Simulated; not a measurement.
# C₄H₁₀O: relaxing the structure

What shape does C₄H₁₀O take? The plan is to relax it.

Method: RKS PBE0-D4/def2-TZVP; program: unnamed code, Gaussian basis.

Plan: relaxation at PBE0-D4/def2-TZVP.

1 further run of the same task is left out (set aside as unsound or not needed).

### 1 The starting structure

15 atoms, charge 0, spin multiplicity 1.

Atoms are counted from 1 here; the program's logs count them from 0.

Bond lengths: C1–C2 1.528 Å, C1–H6 1.089 Å, C1–H7 1.088 Å, C1–H8 1.089 Å, C2–C3 1.526 Å, C2–C4 1.536 Å, C2–H9 1.095 Å, C3–H10 1.087 Å, C3–H11 1.088 Å, C3–H12 1.087 Å, C4–O5 1.406 Å, C4–H13 1.093 Å, C4–H14 1.101 Å, O5–H15 0.964 Å. Angles: C2–C1–H6 111.4°, C2–C1–H7 110.2°, C2–C1–H8 110.5°, H6–C1–H7 107.7°, H6–C1–H8 108.8°, H7–C1–H8 108.3°, C1–C2–C3 110.4°, C1–C2–C4 111.1°, C1–C2–H9 108.8°, C3–C2–C4 109.7°, C3–C2–H9 109.1°, C4–C2–H9 107.7°, C2–C3–H10 110.7°, C2–C3–H11 110.4°, C2–C3–H12 110.4°, H10–C3–H11 108.4°, H10–C3–H12 108.4°, H11–C3–H12 108.4° and more.

As a file:

```mol
C4H10O
  3D, bonds by distance, orders not assigned

 15 14  0  0  0  0  0  0  0  0999 V2000
   -0.9093   -0.1184    1.0904 C   0  0
    0.3386    0.1286    0.2433 C   0  0
    1.1445   -1.1586    0.0954 C   0  0
   -0.0344    0.6685   -1.1453 C   0  0
   -0.6078    1.9525   -1.1183 O   0  0
   -1.4437    0.8092    1.2891 H   0  0
   -0.6325   -0.5524    2.0484 H   0  0
   -1.5826   -0.8089    0.5845 H   0  0
    0.9576    0.8835    0.7399 H   0  0
    2.0437   -0.9846   -0.4908 H   0  0
    0.5510   -1.9214   -0.4045 H   0  0
    1.4384   -1.5370    1.0715 H   0  0
    0.8672    0.7703   -1.7546 H   0  0
   -0.7085   -0.0445   -1.6448 H   0  0
   -1.4222    1.9132   -0.6040 H   0  0
  1  2  8  0
  2  3  8  0
  2  4  8  0
  4  5  8  0
  1  6  8  0
  1  7  8  0
  1  8  8  0
  2  9  8  0
  3 10  8  0
  3 11  8  0
  3 12  8  0
  4 13  8  0
  4 14  8  0
  5 15  8  0
M  END
```

The start is a GFN2-xTB geometry.

### 2 Relaxation at PBE0-D4/def2-TZVP

The input, in.yaml:

```yaml
crystal:
  periodic: [false, false, false]
  atoms:
    - {symbol: C, position_ang: [-0.909330, -0.118450, 1.090430]}
    - {symbol: C, position_ang: [0.338620, 0.128580, 0.243290]}
    - {symbol: C, position_ang: [1.144550, -1.158560, 0.095390]}
    - {symbol: C, position_ang: [-0.034420, 0.668500, -1.145340]}
    - {symbol: O, position_ang: [-0.607770, 1.952540, -1.118350]}
    - {symbol: H, position_ang: [-1.443650, 0.809180, 1.289120]}
    - {symbol: H, position_ang: [-0.632490, -0.552420, 2.048390]}
    - {symbol: H, position_ang: [-1.582610, -0.808930, 0.584500]}
    - {symbol: H, position_ang: [0.957560, 0.883520, 0.739860]}
    - {symbol: H, position_ang: [2.043680, -0.984560, -0.490770]}
    - {symbol: H, position_ang: [0.550950, -1.921410, -0.404540]}
    - {symbol: H, position_ang: [1.438370, -1.536960, 1.071460]}
    - {symbol: H, position_ang: [0.867210, 0.770260, -1.754620]}
    - {symbol: H, position_ang: [-0.708510, -0.044480, -1.644840]}
    - {symbol: H, position_ang: [-1.422160, 1.913180, -0.603980]}
basis:
  gaussian: {orbitals: def2-TZVP}
hamiltonian: {xc: pbe0, dispersion: d4}
relax: {f_tol: 0.005, max_steps: 150}
```

**Question.** What will the summary of the whole plan be? Wanted: point group; shift from the start; total energy; dispersion term; dipole moment.

**Answer**, as computed:

```
                  quantity          value
               point group             C1
                     steps              7
shift from the start (rms)        0.060 Å
              total energy  -6353.4943 eV
           dispersion term       -221 meV
             dipole moment         1.63 D
```

What this shows: The relaxed geometry lies 0.06 Å (rms) from the start; the bond that changed most is C2–C4, from 1.536 to 1.522 Å. No vibrations were run, so it is not proven to be a minimum. The largest Mulliken charge, -0.44 e, sits on O5.

**Sources of the measured values.**

NIST CCCBDB Release 22 (SRD 101), experimental dipoles reports, for the gas of C4H10O: dipole moment 1.64 D.

Wall-clock times with 15 atoms in the input: PBE0-D4/def2-TZVPP single point, 2.6 s; PBE0-D4/def2-TZVP relaxation, 21 s. They ran on 4 threads of Intel Xeon Platinum 8488C. Launch command: `dft run in.yaml --threads 4 --pin off --events-out ev --progress --plain --max-ram 10444MiB`. Each time covers all that its run computed. The hosts were shared, and the program was a development build.
